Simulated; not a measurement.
According to r²SCAN+D4 (plane waves, PAW), ZrCl2 in the trigonal phase (R3m; Zr on 3a, Cl on 3a, Cl on 3a) relaxes to a = 3.396 Å, c = 19.696 Å. Zr has 6 nearest neighbours from 2.60 Å (trigonal prismatic); Cl on 3a has 3 nearest neighbours from 2.60 Å (trigonal pyramidal); Cl on 3a has 3 nearest neighbours from 2.60 Å (trigonal pyramidal). Its formation energy from the elements is -1908 meV/atom, with no fitted shifts.

It is gapped at this level: 1.04 eV (indirect). Gap from r²SCAN+D4 with spin–orbit coupling: 1.00 eV. Electrons at the band edge weigh 0.59, 0.88, 0.95 mₑ (principal values).

Bader charges are Zr +1.44, Cl -0.72 e.

Measured, for comparison: ΔH_f (eV/atom) -1.49 [room temperature; 298 K; sources disagree; as given in Amanda Wang, Ryan Kingsbury, Matthew McDermott et al., Scientific Reports (2021), doi:10.1038/s41598-021-94550-5] against -1.91. The calculation is for a static lattice.

The workflow started from a Materials Project entry (that database holds measured and hypothetical structures alike); the Crystallography Open Database files this formula in space group No. 160, but the cells were not matched. Whether it is the stable phase at ambient conditions was not checked. Symmetry was held in the r²SCAN+D4 relaxation; whether a distortion lowers the energy is not shown. No spin polarisation was allowed. The references are the lowest solids computed at this level, not always the standard phases (solids in place of the gases). Spin–orbit coupling is left out wherever it is not named.

Potentials: the later of the program's two PAW sets.
